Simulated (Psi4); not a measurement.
# SO2 (sulfur dioxide) at wB97M-V/def2-TZVPP

Aim: the vertical ionisation energy of SO2 (sulfur dioxide) at wB97M-V/def2-TZVPP, from 2 runs. 

Program for the calculation: Psi4 1.11.

1 further run of the same task is left out (set aside as unsound or not needed).

**The experiment to reproduce.**

NIST CCCBDB quotes, for the gas: vertical ionisation energy 12.5 eV; dipole moment 1.63 D.

How close the calculation comes is told below.

## (1) Starting point

SO2 has 3 atoms, charge 0, and is taken as a singlet. SMILES: `O=S=O`. Geometry: relaxed at PBE0-D4/def2-TZVP.

Bond lengths: O1–S2 1.431 Å, S2–O3 1.431 Å. Angles: O1–S2–O3 118.9°.

## (2) The energy at wB97M-V/def2-TZVPP

Input file job.py:

```python
import psi4

psi4.set_memory(2200000000)
psi4.set_num_threads(1)
psi4.core.set_output_file('psi4.out', False)

m = psi4.geometry("""
0 1
O
S 1 1.4312
O 2 1.431201 1 118.89286
symmetry c1
""")

psi4.set_options(dict(puream=True, e_convergence=1e-09, d_convergence=1e-08, scf_type='pk', dft_radial_points=99, dft_spherical_points=590))

energy_value, wavefunction = psi4.energy("wb97m-v/def2-TZVPP", return_wfn=True)
print(f'total energy {energy_value:.8f} hartree = {energy_value * 27.211386:.5f} eV')
```

Launch:

```bash
$ python job.py
```

psi4.out, shortened:

```text
[...]
  Running in c1 symmetry.
[...]
  Nuclear repulsion =  108.393819598477336
[...]
  Multiplicity = 1
[...]
  Nalpha       = 16
  Nbeta        = 16
[...]
    Number of basis functions: 104
[...]
   @RKS iter   1:  -548.46465959351940   -5.47928e-03   7.04190e-03 ADIIS/DIIS
[...]
   @RKS iter  12:  -548.65436223031566   -1.25056e-12   2.63342e-09 DIIS
[...]
    Orbital Energies [Eh]
    ---------------------
    Doubly Occupied:
       1A    -89.367541     2A    -19.387849     3A    -19.387824
       4A     -8.276559     5A     -6.186953     6A     -6.184414
       7A     -6.180790     8A     -1.278324     9A     -1.183491
      10A     -0.754014    11A     -0.607520    12A     -0.607442
      13A     -0.604127    14A     -0.478285    15A     -0.468184
      16A     -0.437319
[...]
  @RKS Final Energy:  -548.65436223031566
   => Energetics <=
    Nuclear Repulsion Energy =            108.3938195984773358
    One-Electron Energy =                -971.0206235777865231
    Two-Electron Energy =                 346.2401926709956683
    DFT Exchange-Correlation Energy =     -32.4003464287030027
    Empirical Dispersion Energy =           0.0000000000000000
    VV10 Nonlocal Energy =                  0.1325955067009437
    Total Energy =                       -548.6543622303156553
[...]
 Multipole Moments:
 ------------------------------------------------------------------------------------
     Multipole            Electronic (a.u.)      Nuclear  (a.u.)        Total (a.u.)
 ------------------------------------------------------------------------------------
 L = 1.  Multiply by 2.5417464519 to convert [e a0] to [Debye]
 Dipole X            :         -0.6052605           -0.0052594           -0.6105198
 Dipole Y            :         -0.3572861           -0.0031046           -0.3603907
 Dipole Z            :          0.0000000            0.0000000            0.0000000
 Magnitude           :                                                    0.7089541
[...]
```

Standard output:

```text
total energy -548.65436223 hartree = -14929.64563 eV
```

Run time: 95 s. Hardware: 1 thread of Intel Xeon at 2.50GHz (Skylake/Cascade Lake), shared host; peak memory 1.1 GiB.

## (3) The doublet cation, same level

Input file job.json:

```json
{
  "schema_name": "qcschema_input",
  "schema_version": 1,
  "molecule": {
    "schema_name": "qcschema_molecule",
    "schema_version": 2,
    "symbols": ["O", "S", "O"],
    "geometry": [-1.84138693, 1.2205741, -0.86834805, 0.50931899, 0.67535032, 0.35298194, 1.33206795, -1.89592443, 0.51536611],
    "molecular_charge": 1,
    "molecular_multiplicity": 2,
    "fix_symmetry": "c1"
  },
  "driver": "energy",
  "model": {
    "method": "wb97m-v",
    "basis": "def2-TZVPP"
  },
  "keywords": {
    "reference": "uks",
    "puream": true,
    "e_convergence": 1e-09,
    "d_convergence": 1e-08,
    "scf_type": "pk",
    "dft_radial_points": 99,
    "dft_spherical_points": 590,
    "maxiter": 100
  }
}
```

Launch:

```bash
$ psi4 --qcschema job.json -n 1 --memory 2200MB
```

stdout, shortened:

```text
[...]
  Running in c1 symmetry.
[...]
  Nuclear repulsion =  108.393821819493866
[...]
  Multiplicity = 2
[...]
  Nalpha       = 16
  Nbeta        = 15
[...]
    Number of basis functions: 104
[...]
   @UKS iter   1:  -547.98247041130901    4.76698e-01   6.63437e-03 DIIS/ADIIS
[...]
   @UKS iter  15:  -548.19538726011695   -5.00222e-12   4.23258e-09 DIIS
[...]
   @S^2 Observed:                7.596083379E-01
[...]
    Orbital Energies [Eh]
    ---------------------
    Alpha Occupied:
       1A    -89.725291     2A    -19.756008     3A    -19.755980
       4A     -8.633984     5A     -6.543469     6A     -6.541702
       7A     -6.540189     8A     -1.625457     9A     -1.533475
      10A     -1.094239    11A     -0.947008    12A     -0.939507
      13A     -0.932028    14A     -0.809401    15A     -0.806537
      16A     -0.790938
    Alpha Virtual:
      17A     -0.356843    18A     -0.169924    19A     -0.154172
      20A      0.039573    21A      0.045567    22A      0.092160
      23A      0.115163    24A      0.134271    25A      0.142894
[...]
  @UKS Final Energy:  -548.19538726011695
   => Energetics <=
    Nuclear Repulsion Energy =            108.3938218194938656
    One-Electron Energy =                -960.0911780810471328
    Two-Electron Energy =                 335.5534302736598420
    DFT Exchange-Correlation Energy =     -32.1812507415744378
    Empirical Dispersion Energy =           0.0000000000000000
    VV10 Nonlocal Energy =                  0.1297894693509253
    Total Energy =                       -548.1953872601169451
[...]
 Multipole Moments:
 ------------------------------------------------------------------------------------
     Multipole            Electronic (a.u.)      Nuclear  (a.u.)        Total (a.u.)
 ------------------------------------------------------------------------------------
 L = 1.  Multiply by 2.5417464519 to convert [e a0] to [Debye]
 Dipole X            :          0.4776421            0.0041056            0.4817476
 Dipole Y            :          0.5260275            0.0045215            0.5305490
 Dipole Z            :          0.0000000           -0.0000000            0.0000000
 Magnitude           :                                                    0.7166331
[...]
```

The result, in JSON:

```text
{
 "driver": "energy",
 "model": {
  "method": "wb97m-v",
  "basis": "def2-TZVPP"
 },
 "success": true,
 "return_result": -548.195387260117,
 "properties": {
  "calcinfo_nbasis": 104,
  "calcinfo_nmo": 104,
  "calcinfo_nalpha": 16,
  "calcinfo_nbeta": 15,
  "calcinfo_natom": 3,
  "nuclear_repulsion_energy": 108.39382181949387,
  "return_energy": -548.195387260117,
  "scf_one_electron_energy": -960.0911780810471,
  "scf_two_electron_energy": 335.55343027365984,
  "scf_vv10_energy": 0.12978946935092533,
  "scf_xc_energy": -32.18125074157444,
  "scf_dipole_moment": [0.4817476489359293, 0.5305490242995343, 1.0325539353724982e-11],
  "scf_total_energy": -548.195387260117,
  "scf_iterations": 15
 }
}
```

Run time: 2.3 min. Hardware: 1 thread of Intel Xeon at 2.50GHz (Skylake/Cascade Lake), shared host; peak memory 1.1 GiB.

## (4) Results

Level: wB97M-V/def2-TZVPP.

| quantity | value |
| --- | --- |
| singlet SO2: total energy | -548.65436 Eh |
| singlet SO2: dipole moment | 1.80 D |
| singlet SO2: HOMO energy | -11.90 eV |
| singlet SO2: LUMO energy | -0.97 eV |
| singlet SO2: HOMO–LUMO gap | 10.93 eV |
| doublet cation: total energy | -548.19539 Eh |
| doublet cation: HOMO energy (highest over α and β) | -20.95 eV |
| doublet cation: LUMO energy (lowest over α and β) | -13.10 eV |
| doublet cation: ⟨S²⟩ | 0.760 |
| vertical ionisation energy (to the doublet cation) | 12.489 eV |

**Reading.** The vertical ionisation energy comes to 12.49 eV (288 kcal/mol). −ε(HOMO) before ionisation, 11.90 eV, is 0.59 eV below this ionisation energy. The measured vertical value is 12.50 eV (NIST CCCBDB): this level is 0.01 eV (0.1 %) too low. At wB97M-V/def2-TZVPP: Experiment gives 1.63 D for the dipole moment (NIST CCCBDB), so the computed value is 0.17 D (11 %) too high.
